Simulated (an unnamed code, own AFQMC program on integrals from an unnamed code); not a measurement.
**BN+ (doublet): AFQMC on the coupled-cluster ladder at distance B1–N2 = 1.590 Å, 6-31G**

Aim: compute BN+ (doublet) with auxiliary-field quantum Monte Carlo on the same integrals as coupled cluster, and set the energies side by side.

The runs use the unnamed code, Gaussian basis, and an in-house AFQMC program on its integrals; all values are calculated; 6-31G, frozen cores.

To be run: Full CI; PBE (unrestricted); r2SCAN (unrestricted); PBE0 (unrestricted); B3LYP (unrestricted); wB97M-V (unrestricted); B2PLYP (unrestricted); CCSD(T) on UHF; Full CI; Full CI (quartet); CCSDT(Q) on UHF; CCSDTQ on UHF; CCSD(T) on ROHF; Full CI in the symmetry of the determinant; Full CI; CCSDT(Q) on ROHF; CCSDTQ on ROHF; Phaseless AFQMC, CISD trial on ROHF; Phaseless AFQMC, CID trial on ROHF.

12 further runs of the same task are left out: 1 for a known fault of the program, 11 that didn't finish.

**1. The system**

The geometry derives from a PBE0/def2-TZVP stationary point (not a proven minimum). One bond is set to the value named and the two fragments are kept rigid.

2 atoms, charge 1, spin multiplicity 2.

Atoms are counted from 1 here; the program's logs count them from 0.

Bond lengths: B1–N2 1.590 Å.

**2. Full CI**

in.yaml

```yaml
crystal:
  periodic: [false, false, false]
  atoms:
    - {symbol: B, position_ang: [0.000000, 0.000000, 0.000000]}
    - {symbol: N, position_ang: [0.000000, 0.000000, 1.590000]}
basis:
  gaussian: {orbitals: 6-31G}
total_charge: 1
magnetization: {spin_polarized: false, initial_magnetization: 1}
correlation: {method: fci, electrons: outside_noble_gas}
```

The run is started by

```
> dft run in.yaml --threads 1 --pin off --events-out ev --progress --plain --max-ram 16896MiB --backend cuda --devices 0, --max-vram 18GiB
```

What it wrote (excerpt; [...] marks lines left out):

```text
Functional definition: HF
  name "HF"
  cite "Fock, Z. Phys. 61, 126 (1930) doi:10.1007/BF01340294"
  parent pbe
[...]
404 factors; integrals over basis functions are off by at most 7.1e-8 eV
[...]
mean field -2136.18666962 eV, -78.5034121493 hartree, gradient 2.4e-6 eV, S^2 0.750000; 10 other end points of the search recorded, 0 dependent functions left out
[...]
determinant -2136.18666962 eV, -78.5034121493 hartree, with singles and doubles -2139.78543513 eV, -78.6356643425 hartree
determinant -2135.19058584 eV, -78.4668067455 hartree, with singles and doubles -2140.48317398 eV, -78.6613057720 hartree
determinant -2134.76458562 eV, -78.4511515262 hartree, with singles and doubles -2138.15594011 eV, -78.5757815050 hartree
unrestricted determinant -2137.80708480 eV, -78.5629613087 hartree, S^2 2.3086
2 core orbitals not correlated: weight in the atoms' cores, before any rotation towards them, 1.000 or more for the frozen orbitals, at most 0.000 for the correlated occupied ones
reference -2136.18666962 eV, -78.5034121493 hartree; 4, 3 occupied and 12, 13 virtual orbitals, 404 factors
state -2141.04037690 eV, -78.6817826019 hartree
2 core orbitals not correlated: weight in the atoms' cores, before any rotation towards them, 1.000 or more for the frozen orbitals, at most 0.000 for the correlated occupied ones
state -2141.03941342 eV, -78.6817471947 hartree
Total energy: -2141.04037690 eV, -78.6817826019 hartree
```

Wall time 83 s (1 × NVIDIA H100 80GB HBM3 with 1 thread of AMD EPYC 7R13 (Zen 3), shared host); peak host memory 1.5 GiB.

From the report: 255,232 determinants, symmetry A2.

**3. PBE (unrestricted)**

in.yaml

```yaml
crystal:
  periodic: [false, false, false]
  atoms:
    - {symbol: B, position_ang: [0.000000, 0.000000, 0.000000]}
    - {symbol: N, position_ang: [0.000000, 0.000000, 1.590000]}
basis:
  gaussian: {orbitals: 6-31G}
total_charge: 1
magnetization: {spin_polarized: true, initial_magnetization: 1}
hamiltonian: {xc: {name: PBE}}
output: {orbitals: {seedname: orbitals}}
```

The run is started by

```
> dft run in.yaml --threads 1 --pin off --events-out ev --progress --plain --max-ram 5632MiB --backend cpu
```

What it wrote:

```text
Functional definition: PBE
  name "PBE"
  cite "Perdew, Burke & Ernzerhof, Phys. Rev. Lett. 77, 3865 (1996) doi:10.1103/PhysRevLett.77.3865"
  parent pbe
  parameter kappa = 0.804
  parameter beta = 0.06672455060314922
  exchange = pbe_x(kappa = kappa, mu = beta*pi^2/3)
  correlation = pbe_c(beta = beta)
258 factors; integrals over basis functions are off by at most 1.2e-4 eV
mean field evaluation 1: about -2116.2513 eV, gradient 6.6e1 eV
mean field evaluation 2: about -1960.5746 eV, gradient 1.1e2 eV
mean field evaluation 4: about -2137.4507 eV, gradient 2.3e1 eV
mean field evaluation 8: about -2141.1952 eV, gradient 2.4e1 eV
mean field evaluation 16: about -2145.1792 eV, gradient 1.2e0 eV
mean field evaluation 32: about -2138.6839 eV, gradient 3.0e1 eV
mean field evaluation 64: about -2144.9558 eV, gradient 1.5e-1 eV
mean field -2145.74550621 eV, -78.8546929146 hartree, gradient 2.0e-5 eV, S^2 1.754353; 8 other end points of the search recorded, 0 dependent functions left out
reference -2145.74552191 eV, -78.8546934916 hartree; 6, 5 occupied and 12, 13 virtual orbitals, 258 factors
Total energy: -2145.74552191 eV, -78.8546934916 hartree
```

Run time: 0.81 s. Hardware: 1 thread of AMD EPYC 7R13 (Zen 3), shared host; peak memory 1.5 GiB.

From the report: ⟨S²⟩ of the determinant 1.754 (pure doublet: 0.75). The determinant is far from a pure spin state, so its energy mixes those of several spin states (harmless only where they are near-degenerate, as at dissociation).

**4. r2SCAN (unrestricted)**

in.yaml, as its differences from that of step 3:

```diff
@@ -9,3 +9,2 @@
 magnetization: {spin_polarized: true, initial_magnetization: 1}
-hamiltonian: {xc: {name: PBE}}
-output: {orbitals: {seedname: orbitals}}
+hamiltonian: {xc: {name: r2SCAN}}
```

Launched as before.

What it wrote (excerpt; [...] marks lines left out):

```text
Functional definition: r2SCAN
  name "r2SCAN"
  cite "Furness, Kaplan, Ning, Perdew & Sun, J. Phys. Chem. Lett. 11, 8208 (2020) doi:10.1021/acs.jpclett.0c02405"
  cite "Furness, Kaplan, Ning, Perdew & Sun, J. Phys. Chem. Lett. 11, 9248 (2020) doi:10.1021/acs.jpclett.0c03077"
  parent r2scan
[...]
258 factors; integrals over basis functions are off by at most 1.2e-4 eV
[...]
mean field -2147.33750145 eV, -78.9131976607 hartree, gradient 1.0e-6 eV, S^2 1.758417; 7 other end points of the search recorded, 0 dependent functions left out
reference -2147.33750670 eV, -78.9131978534 hartree; 6, 5 occupied and 12, 13 virtual orbitals, 258 factors
Total energy: -2147.33750670 eV, -78.9131978534 hartree
```

Wall time 1.4 s (1 thread of AMD EPYC 7R13 (Zen 3), shared host); peak memory 1.5 GiB.

From the report: ⟨S²⟩ of the determinant 1.758 (pure doublet: 0.75). The determinant is far from a pure spin state, so its energy mixes those of several spin states (harmless only where they are near-degenerate, as at dissociation).

**5. PBE0 (unrestricted)**

in.yaml, as its differences from that of step 4:

```diff
@@ -9,2 +9,3 @@
 magnetization: {spin_polarized: true, initial_magnetization: 1}
-hamiltonian: {xc: {name: r2SCAN}}
+hamiltonian: {xc: {name: PBE0}}
+output: {orbitals: {seedname: orbitals}}
```

Launched as before.

What it wrote (excerpt; [...] marks lines left out):

```text
Functional definition: PBE0
  name "PBE0"
  cite "Adamo & Barone, J. Chem. Phys. 110, 6158 (1999) doi:10.1063/1.478522"
  cite "Perdew, Burke & Ernzerhof, Phys. Rev. Lett. 77, 3865 (1996) doi:10.1103/PhysRevLett.77.3865"
  parent pbe
[...]
258 factors; integrals over basis functions are off by at most 1.2e-4 eV
[...]
mean field -2145.86637484 eV, -78.8591347550 hartree, gradient 9.0e-6 eV, S^2 1.757031; 6 other end points of the search recorded, 0 dependent functions left out
reference -2145.86638686 eV, -78.8591351965 hartree; 6, 5 occupied and 12, 13 virtual orbitals, 258 factors
Total energy: -2145.86638686 eV, -78.8591351965 hartree
```

It took 0.66 s on 1 thread of AMD EPYC 7R13 (Zen 3), shared host; peak memory 1.5 GiB.

From the report: ⟨S²⟩ of the determinant 1.757 (pure doublet: 0.75). The determinant is far from a pure spin state, so its energy mixes those of several spin states (harmless only where they are near-degenerate, as at dissociation).

**6. B3LYP (unrestricted)**

in.yaml, as its differences from that of step 5:

```diff
@@ -9,3 +9,2 @@
 magnetization: {spin_polarized: true, initial_magnetization: 1}
-hamiltonian: {xc: {name: PBE0}}
-output: {orbitals: {seedname: orbitals}}
+hamiltonian: {xc: {name: B3LYP}}
```

Launched as before.

What it wrote (excerpt; [...] marks lines left out):

```text
Functional definition: B3LYP
  name "B3LYP"
  cite "Stephens, Devlin, Chabalowski & Frisch, J. Phys. Chem. 98, 11623 (1994) doi:10.1021/j100096a001"
  cite "Becke, Phys. Rev. A 38, 3098 (1988) doi:10.1103/PhysRevA.38.3098"
  cite "Lee, Yang & Parr, Phys. Rev. B 37, 785 (1988) doi:10.1103/PhysRevB.37.785"
  cite "Vosko, Wilk & Nusair, Can. J. Phys. 58, 1200 (1980) doi:10.1139/p80-159"
[...]
258 factors; integrals over basis functions are off by at most 1.2e-4 eV
[...]
mean field -2148.65308752 eV, -78.9615445570 hartree, gradient 2.2e-5 eV, S^2 1.755804; 6 other end points of the search recorded, 0 dependent functions left out
reference -2148.65321021 eV, -78.9615490658 hartree; 6, 5 occupied and 12, 13 virtual orbitals, 258 factors
Total energy: -2148.65321021 eV, -78.9615490658 hartree
```

Wall time 0.69 s (1 thread of AMD EPYC 7R13 (Zen 3), shared host); peak memory 1.5 GiB.

From the report: ⟨S²⟩ of the determinant 1.756 (pure doublet: 0.75). The determinant is far from a pure spin state, so its energy mixes those of several spin states (harmless only where they are near-degenerate, as at dissociation).

**7. wB97M-V (unrestricted)**

in.yaml, as its differences from that of step 6:

```diff
@@ -9,2 +9,3 @@
 magnetization: {spin_polarized: true, initial_magnetization: 1}
-hamiltonian: {xc: {name: B3LYP}}
+hamiltonian: {xc: {name: wB97M-V}}
+output: {orbitals: {seedname: orbitals}}
```

Same command.

What it wrote (excerpt; [...] marks lines left out):

```text
Functional definition: wB97M-V
  name "wB97M-V"
  cite "Mardirossian & Head-Gordon, J. Chem. Phys. 144, 214110 (2016) doi:10.1063/1.4952647"
  cite "Becke, J. Chem. Phys. 107, 8554 (1997) doi:10.1063/1.475007"
  cite "Vydrov & Van Voorhis, J. Chem. Phys. 133, 244103 (2010) doi:10.1063/1.3521275"
  # Of w^i u^j: cxij and so on, Table III.
[...]
  gx(w, u) = 1 - cx + cx01*u + cx10*w
  gss(w, u) = css00 + css04*u^4 + css10*w + css20*w^2 + css43*w^4*u^3
  gos(w, u) = cos00 + cos10*w + (cos20 + cos21*u)*w^2 + (cos60 + cos61*u)*w^6
[...]
      + integral(e_c_pw_mod_opposite_spin*gos(b97_w_opposite, b97_u_opposite)) + vv10(b, c)
258 factors; integrals over basis functions are off by at most 1.2e-4 eV
78 factors; integrals over basis functions are off by at most 1.0e-5 eV
[...]
mean field -2147.83393944 eV, -78.9314414204 hartree, gradient 1.4e-5 eV, S^2 1.752976; 6 other end points of the search recorded, 0 dependent functions left out
reference -2147.83395796 eV, -78.9314421007 hartree; 6, 5 occupied and 12, 13 virtual orbitals, 258 factors
Total energy: -2147.83395796 eV, -78.9314421007 hartree
```

Run time: 3 s. Hardware: 1 thread of AMD EPYC 7R13 (Zen 3), shared host; peak memory 1.5 GiB.

From the report: ⟨S²⟩ of the determinant 1.753 (pure doublet: 0.75). The determinant is far from a pure spin state, so its energy mixes those of several spin states (harmless only where they are near-degenerate, as at dissociation).

**8. B2PLYP (unrestricted)**

in.yaml, as its differences from that of step 7:

```diff
@@ -9,3 +9,3 @@
 magnetization: {spin_polarized: true, initial_magnetization: 1}
-hamiltonian: {xc: {name: wB97M-V}}
-output: {orbitals: {seedname: orbitals}}
+hamiltonian: {xc: {name: B2PLYP}}
+correlation: {electrons: outside_noble_gas}
```

The command is unchanged.

What it wrote (excerpt; [...] marks lines left out):

```text
Functional definition: B2PLYP
  name "B2PLYP"
  cite "Grimme, J. Chem. Phys. 124, 034108 (2006) doi:10.1063/1.2148954"
  cite "Becke, Phys. Rev. A 38, 3098 (1988) doi:10.1103/PhysRevA.38.3098"
  cite "Lee, Yang & Parr, Phys. Rev. B 37, 785 (1988) doi:10.1103/PhysRevB.37.785"
[...]
258 factors; integrals over basis functions are off by at most 1.2e-4 eV
[...]
mean field -2145.31742556 eV, -78.8389612409 hartree, gradient 6.3e-7 eV, S^2 1.760400; 6 other end points of the search recorded, 0 dependent functions left out
2 core orbitals not correlated: weight in the atoms' cores, before any rotation towards them, 1.000 or more for the frozen orbitals, at most 0.000 for the correlated occupied ones
reference -2145.31750519 eV, -78.8389641674 hartree; 4, 3 occupied and 12, 13 virtual orbitals, 258 factors
second order -2.86423317 eV of doubles, -0.00000000 eV of singles
Total energy: -2146.09084815 eV, -78.8673839968 hartree
```

Run time: 0.99 s. Hardware: 1 thread of AMD EPYC 7R13 (Zen 3), shared host; peak memory 1.5 GiB.

From the report: ⟨S²⟩ of the determinant 1.760 (pure doublet: 0.75). The determinant is far from a pure spin state, so its energy mixes those of several spin states (harmless only where they are near-degenerate, as at dissociation).

**9. CCSD(T) on UHF**

in.yaml, as its differences from that of step 8:

```diff
@@ -9,3 +9,2 @@
 magnetization: {spin_polarized: true, initial_magnetization: 1}
-hamiltonian: {xc: {name: B2PLYP}}
-correlation: {electrons: outside_noble_gas}
+correlation: {method: ccsd_t, electrons: outside_noble_gas, hamiltonian_folder: ham}
```

The run is started by

```
> dft run in.yaml --threads 1 --pin off --events-out ev --progress --plain --max-ram 16896MiB --backend cuda --devices 0, --max-vram 18GiB
```

What it wrote (excerpt; [...] marks lines left out):

```text
Functional definition: HF
  name "HF"
  cite "Fock, Z. Phys. 61, 126 (1930) doi:10.1007/BF01340294"
  parent pbe
[...]
258 factors; integrals over basis functions are off by at most 1.2e-4 eV
[...]
mean field -2138.58854961 eV, -78.5916796107 hartree, gradient 1.8e-6 eV, S^2 1.764981; 17 other end points of the search recorded, 0 dependent functions left out
determinant -2138.58854961 eV, -78.5916796107 hartree, with singles and doubles -2141.29224312 eV, -78.6910385147 hartree
determinant -2137.88802740 eV, -78.5659358943 hartree, with singles and doubles -2140.98628010 eV, -78.6797945811 hartree
determinant -2137.80704487 eV, -78.5629598413 hartree, with singles and doubles -2140.43029407 eV, -78.6593624714 hartree
determinant -2136.27586782 eV, -78.5066901225 hartree, with singles and doubles -2139.79622212 eV, -78.6360607570 hartree
[...]
determinant -2135.23119895 eV, -78.4682992497 hartree, with singles and doubles -2138.47983192 eV, -78.5876843093 hartree
determinant -2138.58854961 eV, -78.5916796107 hartree, with singles and doubles -2141.37125397 eV, -78.6939421097 hartree
determinant -2137.88802740 eV, -78.5659358943 hartree, with singles and doubles -2141.25297459 eV, -78.6895954230 hartree
2 core orbitals not correlated: weight in the atoms' cores, before any rotation towards them, 1.000 or more for the frozen orbitals, at most 0.000 for the correlated occupied ones
reference -2137.88802740 eV, -78.5659358943 hartree; 4, 3 occupied and 12, 13 virtual orbitals, 258 factors
second order -2.18251757 eV of doubles, -0.00000000 eV of singles
cycle   1  -3.36494961 eV  change   -2.4e-6 eV  update   2.8e-6
[...]
cycle   3  -3.36495502 eV  change   -1.3e-6 eV  update   7.5e-7
perturbative correction -0.39200266 eV, -0.0144058322 hartree
WARN: the results are in doubt because among natural orbitals full CI differs from the method by +0.750 eV
Total energy: -2141.64498508 eV, -78.7040015427 hartree
In doubt: among natural orbitals full CI differs from the method by +0.750 eV
```

Wall time 44 s (1 × NVIDIA H100 80GB HBM3 with 1 thread of AMD EPYC 7R13 (Zen 3), shared host); peak host memory 1.5 GiB.

From the report: ⟨S²⟩ of the determinant 1.771 (pure doublet: 0.75); correlation -3.7570 eV; T1 0.040; largest double amplitude 0.30. The determinant is far from a pure spin state, so its energy mixes those of several spin states (harmless only where they are near-degenerate, as at dissociation). The program marks this result as in doubt; its last lines say why.

This run also writes the integrals to the folder ham.

**10. Full CI**

in.yaml

```yaml
hamiltonian:
  integrals:
    folder: ../ham
correlation: {method: fci}
```

Launched as before.

What it wrote:

```text
Functional definition: HF
  name "HF"
  cite "Fock, Z. Phys. 61, 126 (1930) doi:10.1007/BF01340294"
  parent pbe
  exchange = exact_x
  correlation = 0
reference -2137.88802740 eV, -78.5659358943 hartree; 4, 3 occupied and 12, 13 virtual orbitals, 258 factors
state -2142.06615980 eV, -78.7194794282 hartree
Total energy: -2142.06615980 eV, -78.7194794282 hartree
```

Wall time 12 s (1 × NVIDIA H100 80GB HBM3 with 1 thread of AMD EPYC 7R13 (Zen 3), shared host); peak host memory 1.5 GiB.

From the report: 1,019,200 determinants.

**11. Full CI (quartet)**

in.yaml

```yaml
crystal:
  periodic: [false, false, false]
  atoms:
    - {symbol: B, position_ang: [0.000000, 0.000000, 0.000000]}
    - {symbol: N, position_ang: [0.000000, 0.000000, 1.590000]}
basis:
  gaussian: {orbitals: 6-31G}
total_charge: 1
magnetization: {spin_polarized: false, initial_magnetization: 3}
correlation: {method: fci, electrons: outside_noble_gas}
```

The command is unchanged.

What it wrote:

```text
Functional definition: HF
  name "HF"
  cite "Fock, Z. Phys. 61, 126 (1930) doi:10.1007/BF01340294"
  parent pbe
  exchange = exact_x
  correlation = 0
405 factors; integrals over basis functions are off by at most 7.1e-8 eV
mean field evaluation 1: about -2136.7891 eV, gradient 2.0e1 eV
mean field evaluation 2: about -2136.7925 eV, gradient 2.0e1 eV
mean field evaluation 4: about -2138.6275 eV, gradient 4.3e0 eV
mean field evaluation 8: about -2138.8310 eV, gradient 2.1e-1 eV
mean field evaluation 16: about -2136.0082 eV, gradient 1.6e0 eV
mean field evaluation 32: about -2138.8325 eV, gradient 1.0e-6 eV
mean field -2138.83252777 eV, -78.6006456427 hartree, gradient 1.0e-6 eV, S^2 3.750000; 3 other end points of the search recorded, 0 dependent functions left out
2 core orbitals not correlated: weight in the atoms' cores, before any rotation towards them, 1.000 or more for the frozen orbitals, at most 0.000 for the correlated occupied ones
reference -2138.83252777 eV, -78.6006456427 hartree; 5, 2 occupied and 11, 14 virtual orbitals, 405 factors
state -2142.06636566 eV, -78.7194869933 hartree
Total energy: -2142.06636566 eV, -78.7194869933 hartree
```

Wall time 16 s (1 × NVIDIA H100 80GB HBM3 with 1 thread of AMD EPYC 7R13 (Zen 3), shared host); peak host memory 1.5 GiB.

From the report: 132,480 determinants, symmetry A2.

**12. CCSDT(Q) on UHF**

in.yaml, as its differences from that of step 11:

```diff
@@ -8,3 +8,3 @@
 total_charge: 1
-magnetization: {spin_polarized: false, initial_magnetization: 3}
-correlation: {method: fci, electrons: outside_noble_gas}
+magnetization: {spin_polarized: true, initial_magnetization: 1}
+correlation: {method: ccsdt_q, electrons: outside_noble_gas}
```

The command is unchanged.

What it wrote (excerpt; [...] marks lines left out):

```text
Functional definition: HF
  name "HF"
  cite "Fock, Z. Phys. 61, 126 (1930) doi:10.1007/BF01340294"
  parent pbe
[...]
404 factors; integrals over basis functions are off by at most 7.1e-8 eV
[...]
mean field -2138.58857785 eV, -78.5916806485 hartree, gradient 1.5e-6 eV, S^2 1.764982; 17 other end points of the search recorded, 0 dependent functions left out
determinant -2138.58857785 eV, -78.5916806485 hartree, with singles and doubles -2141.29227828 eV, -78.6910398068 hartree
determinant -2137.88805883 eV, -78.5659370494 hartree, with singles and doubles -2140.98631669 eV, -78.6797959256 hartree
determinant -2137.80708480 eV, -78.5629613087 hartree, with singles and doubles -2140.43033773 eV, -78.6593640759 hartree
determinant -2136.27589117 eV, -78.5066909807 hartree, with singles and doubles -2139.79625242 eV, -78.6360618705 hartree
[...]
determinant -2135.23125047 eV, -78.4683011431 hartree, with singles and doubles -2138.47988991 eV, -78.5876864406 hartree
determinant -2138.58857785 eV, -78.5916806485 hartree, with singles and doubles -2141.37128879 eV, -78.6939433894 hartree
determinant -2137.88805883 eV, -78.5659370494 hartree, with singles and doubles -2141.25300590 eV, -78.6895965735 hartree
2 core orbitals not correlated: weight in the atoms' cores, before any rotation towards them, 1.000 or more for the frozen orbitals, at most 0.000 for the correlated occupied ones
reference -2137.88805883 eV, -78.5659370494 hartree; 4, 3 occupied and 12, 13 virtual orbitals, 404 factors
second order -2.18253267 eV of doubles, -0.00000000 eV of singles
cycle   1  -2.53049117 eV  change   -3.5e-1 eV  update   9.2e-2
[...]
cycle  35  -4.12381068 eV  change    7.7e-7 eV  update   4.7e-7
perturbative correction -0.11239976 eV, -0.0041306150 hartree
WARN: the results are in doubt because among natural orbitals full CI differs from the method by +1.089 eV
Total energy: -2142.12426927 eV, -78.7216149115 hartree
In doubt: among natural orbitals full CI differs from the method by +1.089 eV
```

Wall time 30 s (1 × NVIDIA H100 80GB HBM3 with 1 thread of AMD EPYC 7R13 (Zen 3), shared host); peak host memory 1.5 GiB.

From the report: ⟨S²⟩ of the determinant 1.771 (pure doublet: 0.75); correlation -4.2362 eV; T1 0.052; largest double amplitude 0.75. The determinant is far from a pure spin state, so its energy mixes those of several spin states (harmless only where they are near-degenerate, as at dissociation). Mind the lines of doubt at the end of the log.

[end of part 1 of 2]
